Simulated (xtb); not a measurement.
xtb input (GFN2-xTB):

```bash
xtb mol.xyz --gfn 2 --ohess tight --chrg 1 --uhf 0
```
mol.xyz:
```
9

C     -0.04263070     0.57320208    -0.05431663
O      0.07457093     1.81164794    -0.10264835
O     -1.33712426     0.06704591    -0.08483711
H     -1.92673900     0.75721530    -0.07509184
C      1.02496103    -0.43117511    -0.02981266
H      2.00744547     0.04802711    -0.07807294
H      0.85233630    -1.04637268     0.84985414
H      0.89701564    -1.04874776    -0.94142585
H     -1.44745415    -0.73635786     0.52921379
```

Output:

```
-----------------------------------------------------------
     |                   =====================                   |
     |                           x T B                           |
     |                   =====================                   |
     |                         S. Grimme                         |
     |          Mulliken Center for Theoretical Chemistry        |
     |                    University of Bonn                     |
      -----------------------------------------------------------

   xtb is free software: you can redistribute it and/or modify it under
   the terms of the GNU Lesser General Public License as published by
   the Free Software Foundation, either version 3 of the License, or
   (at your option) any later version.

   xtb is distributed in the hope that it will be useful,
   but WITHOUT ANY WARRANTY; without even the implied warranty of
   MERCHANTABILITY or FITNESS FOR A PARTICULAR PURPOSE.  See the
   GNU Lesser General Public License for more details.

   Cite this work as:
   * C. Bannwarth, E. Caldeweyher, S. Ehlert, A. Hansen, P. Pracht,
     J. Seibert, S. Spicher, S. Grimme, WIREs Comput. Mol. Sci., 2020, 11,
     e01493. DOI: 10.1002/wcms.1493

   for GFN2-xTB:
   * C. Bannwarth, S. Ehlert and S. Grimme., J. Chem. Theory Comput., 2019,
     15, 1652-1671. DOI: 10.1021/acs.jctc.8b01176
   for GFN1-xTB:
   * S. Grimme, C. Bannwarth, P. Shushkov, J. Chem. Theory Comput., 2017,
     13, 1989-2009. DOI: 10.1021/acs.jctc.7b00118
   for GFN0-xTB:
   * P. Pracht, E. Caldeweyher, S. Ehlert, S. Grimme, ChemRxiv, 2019, preprint.
     DOI: 10.26434/chemrxiv.8326202.v1
   for GFN-FF:
   * S. Spicher and S. Grimme, Angew. Chem. Int. Ed., 2020, 59, 15665-15673.
     DOI: 10.1002/anie.202004239

   for ALPB and GBSA implicit solvation:
   * S. Ehlert, M. Stahn, S. Spicher, S. Grimme, J. Chem. Theory Comput.,
     2021, 17, 4250-4261. DOI: 10.1021/acs.jctc.1c00471

   for ddCOSMO and CPCM-X implicit solvation:
   * M. Stahn, S. Ehlert, S. Grimme, J. Phys. Chem. A,
     2023, XX, XXXX-XXXX. DOI: 10.1021/acs.jpca.3c04382

   for DFT-D4:
   * E. Caldeweyher, C. Bannwarth and S. Grimme, J. Chem. Phys., 2017,
     147, 034112. DOI: 10.1063/1.4993215
   * E. Caldeweyher, S. Ehlert, A. Hansen, H. Neugebauer, S. Spicher,
     C. Bannwarth and S. Grimme, J. Chem. Phys., 2019, 150, 154122.
     DOI: 10.1063/1.5090222
   * E. Caldeweyher, J.-M. Mewes, S. Ehlert and S. Grimme, Phys. Chem. Chem. Phys.
     2020, 22, 8499-8512. DOI: 10.1039/D0CP00502A

   for sTDA-xTB:
   * S. Grimme and C. Bannwarth, J. Chem. Phys., 2016, 145, 054103.
     DOI: 10.1063/1.4959605

   in the mass-spec context:
   * V. Asgeirsson, C. Bauer and S. Grimme, Chem. Sci., 2017, 8, 4879.
[...]
     3   8 O        4   1 H                                       0.9727683
     1   6 C        5   6 C                                       1.4171045 (max)
     5   6 C        6   1 H                                       1.0930956
     5   6 C        7   1 H                                       1.0932470
     5   6 C        8   1 H                                       1.0934155
     3   8 O        9   1 H                                       0.9726416 (min)

 * 4 distinct bonds (by element types)

   Z      Z             #   av. dist./Å        max./Å        min./Å
   1 H    6 C           3     1.0932527     1.0934155     1.0930956
   6 C    6 C           1     1.4171045     1.4171045     1.4171045
Molecule has no symmetry elements
It seems to be the C1 point group
   1 H    8 O           2     0.9727049     0.9727683     0.9726416
   6 C    8 O           1     1.1362989     1.1362989     1.1362989

           -------------------------------------------------
          |               Frequency Printout                |
           -------------------------------------------------
 projected vibrational frequencies (cm⁻¹)
eigval :       -0.00    -0.00    -0.00    -0.00     0.00     0.00
eigval :       48.69   111.61   287.00   351.47   449.43   483.05
eigval :      617.13   714.71   965.14   982.01  1029.86  1312.76
eigval :     1314.67  1351.90  1410.97  2164.23  2970.48  2992.05
eigval :     2996.21  3415.36  3438.53
 reduced masses (amu)
   1:  9.87   2: 13.34   3: 13.57   4: 13.88   5: 12.24   6: 12.94   7:  1.86   8:  1.73
   9: 10.41  10: 12.87  11:  7.94  12: 12.05  13:  3.09  14:  4.75  15:  5.85  16:  5.66
  17:  9.77  18:  1.58  19:  2.18  20:  3.22  21:  2.13  22: 13.39  23:  1.93  24:  1.73
  25:  1.55  26:  2.15  27:  1.52
 IR intensities (km·mol⁻¹)
   1: 10.26   2: 13.76   3:  9.76   4:  8.10   5:  3.69   6: 11.18   7: 93.02   8:  2.75
   9: 47.49  10:175.21  11:  5.66  12:122.73  13: 19.27  14:244.85  15: 58.38  16: 75.81
  17:141.65  18: 47.21  19:153.19  20:111.25  21:154.82  22:663.64  23: 49.41  24: 41.15
  25: 43.45  26:169.19  27:125.18
 Raman intensities (Ä⁴*amu⁻¹)
   1:  0.00   2:  0.00   3:  0.00   4:  0.00   5:  0.00   6:  0.00   7:  0.00   8:  0.00
   9:  0.00  10:  0.00  11:  0.00  12:  0.00  13:  0.00  14:  0.00  15:  0.00  16:  0.00
  17:  0.00  18:  0.00  19:  0.00  20:  0.00  21:  0.00  22:  0.00  23:  0.00  24:  0.00
  25:  0.00  26:  0.00  27:  0.00
 output can be read by thermo (or use thermo option).
 writing <g98.out> molden fake output.
 recommended (thermochemical) frequency scaling factor: 1.0
           -------------------------------------------------
          |             Thermodynamic Functions             |
           -------------------------------------------------

c1  symmetry found (for desy threshold:  0.10E+00) used in thermo

          ...................................................
          :                      SETUP                      :
          :.................................................:
          :  # frequencies                          21      :
          :  # imaginary freq.                       0      :
          :  linear?                             false      :
          :  only rotor calc.                    false      :
          :  symmetry                               c1      :
          :  rotational number                       1      :
          :  scaling factor                  1.0000000      :
          :  rotor cutoff                   50.0000000 cm⁻¹ :
          :  imag. cutoff                  -20.0000000 cm⁻¹ :
          :.................................................:

    mode    ω/cm⁻¹     T·S(HO)/kcal·mol⁻¹    T·S(FR)/kcal·mol⁻¹   T·S(vib)
   ------------------------------------------------------------------------
       1     48.69    -1.45201 ( 47.34%)    -1.06310 ( 52.66%)    -1.24720
       2    111.61    -0.96619 ( 96.13%)    -0.81807 (  3.87%)    -0.96046
       3    287.00    -0.44471 ( 99.91%)    -0.53865 (  0.09%)    -0.44480
   ------------------------------------------------------------------------

   temp. (K)  partition function   enthalpy   heat capacity  entropy
                                   cal/mol     cal/K/mol   cal/K/mol   J/K/mol
 298.15  VIB   26.3                 2044.188     12.756     12.649
         ROT  0.471E+05              888.752      2.981     24.363
         INT  0.124E+07             2932.940     15.736     37.012
         TR   0.462E+27             1481.254      4.968     38.230
         TOT                        4414.1942    20.7046    75.2417   314.8114

       T/K    H(0)-H(T)+PV         H(T)/Eh          T*S/Eh         G(T)/Eh
   ------------------------------------------------------------------------
    298.15    0.703447E-02    0.740291E-01    0.357498E-01    0.382794E-01
   ------------------------------------------------------------------------
Note: The following floating-point exceptions are signalling: IEEE_UNDERFLOW_FLAG IEEE_DENORMAL
normal termination of xtb

         :::::::::::::::::::::::::::::::::::::::::::::::::::::
         ::                  THERMODYNAMIC                  ::
         :::::::::::::::::::::::::::::::::::::::::::::::::::::
         :: total free energy         -14.431997516772 Eh   ::
         ::.................................................::
         :: total energy              -14.470276895852 Eh   ::
         :: zero point energy           0.066994683708 Eh   ::
         :: G(RRHO) w/o ZPVE           -0.028715304627 Eh   ::
         :: G(RRHO) contrib.            0.038279379081 Eh   ::
         :::::::::::::::::::::::::::::::::::::::::::::::::::::

optimized geometry written to: xtbopt.xyz

           -------------------------------------------------
          | TOTAL ENERGY              -14.470276895852 Eh   |
          | TOTAL ENTHALPY            -14.396247745967 Eh   |
          | TOTAL FREE ENERGY         -14.431997516772 Eh   |
          | GRADIENT NORM               0.000358802933 Eh/α |
          | HOMO-LUMO GAP               5.597677771775 eV   |
           -------------------------------------------------

------------------------------------------------------------------------
------------------------------------------------------------------------
 total:
 SCF:
 ANC optimizer:
 analytical hessian:
```
